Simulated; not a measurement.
**Ru, first-principles data**

Ru:
```xyz
2
Lattice="2.6905 0.0000 0.0000 -1.3452 2.3300 0.0000 0.0000 0.0000 4.2510" Properties=species:S:1:pos:R:3 pbc="T T T"
Ru     1.3452     0.7767     3.1883
Ru     0.0000     1.5534     1.0628
```

Space group P6_3/mmc (No. 194), hcp (Mg type); conventional cell a = b = 2.690 Å, c = 4.251 Å, α = β = 90.00°, γ = 120.00°.

Method: plane-wave PAW PBEsol. Structure relaxed to zero pressure with the same functional. Other levels are named where they apply.

### Cell and energy

```json
{
 "volume_per_atom": "13.32 Å³",
 "density": "12.60 g/cm³"
}
```

### Electronic structure

```json
{
 "electronic_character": "metallic (no gap)",
 "Density of states at the Fermi level": "0.79 states/eV per atom (mean over ±0.08 eV)",
 "Gap with spin–orbit coupling": "none (metallic)"
}
```

### Mechanics

```json
{
  "Bulk modulus (Birch–Murnaghan fit)": "3470 kbar",
  "Pressure derivative B′": "4.8",
  "Elastic constants (relaxed ions, GPa)": "C11 = 629, C12 = 204, C13 = 189, C33 = 707, C44 = 205",
  "mechanical_stability": "stable (all eigenvalues of C positive)",
  "hill_bulk_and_shear_moduli": "347 and 216 GPa",
  "Young's modulus": "537 GPa",
  "Poisson's ratio": "0.24",
  "debye_temperature_from_the_elastic_constants": "577 K"
}
```

### Phonons

```json
{
 "highest_zone_centre_frequency": "7.89 THz",
 "zone_centre_stability": "no imaginary mode at Γ"
}
```

Measured values beside these (the calculation is for a static lattice, so differences also hold thermal and zero-point effects unless the basis says static lattice):

| quantity | measured | PBEsol | basis and source |
|---|---|---|---|
| V (Å³/atom) | 13.45 | 13.32 | static lattice; 0 K; as given in K. Lejaeghere, V. Van Speybroeck, G. Van Oost et al., Critical reviews in solid state and materials sciences (2013), arXiv:1204.2733 |
| B₀ (GPa) | 318 | 347 | static lattice; 0 K; zero-point energy and finite temperature contributions removed; as given in Vázquez-Parga, Fernández-Martínez, Viñes, J. Chem. Theory Comput. (2023), doi:10.1021/acs.jctc.3c00612 |
| C11 (GPa) | 563 | 629 | temperature not stated; as given in Michael J. Mehl, Dimitrios A. Papaconstantopoulos, Physical review. B, Condensed matter (1996), arXiv:mtrl-th/9602003 |
| C12 (GPa) | 188 | 204 | temperature not stated; as given in Michael J. Mehl, Dimitrios A. Papaconstantopoulos, Physical review. B, Condensed matter (1996), arXiv:mtrl-th/9602003 |
| C13 (GPa) | 168 | 189 | temperature not stated; as given in Michael J. Mehl, Dimitrios A. Papaconstantopoulos, Physical review. B, Condensed matter (1996), arXiv:mtrl-th/9602003 |
| C33 (GPa) | 624 | 707 | temperature not stated; as given in Michael J. Mehl, Dimitrios A. Papaconstantopoulos, Physical review. B, Condensed matter (1996), arXiv:mtrl-th/9602003 |
| C44 (GPa) | 181 | 205 | temperature not stated; as given in Michael J. Mehl, Dimitrios A. Papaconstantopoulos, Physical review. B, Condensed matter (1996), arXiv:mtrl-th/9602003 |

Symmetry was held in the PBEsol relaxation. The run is not spin-polarised. As this level gives no gap, shear constants depend on the k-mesh and smearing (Fermi–Dirac, 0.1 eV here). As this level gives no gap, phonon frequencies hold no LO–TO term and depend on the k-mesh and smearing (Fermi–Dirac, 0.1 eV here). Axis ratios of metals converge slowly with the k-mesh, so a and c are less sure than the volume. Scalar-relativistic: spin–orbit coupling is off unless named, which matters more the heavier the elements.

Potentials: the earlier of the program's two PAW sets. The files were generated under PBE; for other functionals the program regenerates the frozen cores, and for LDA and PBEsol the local potential too.
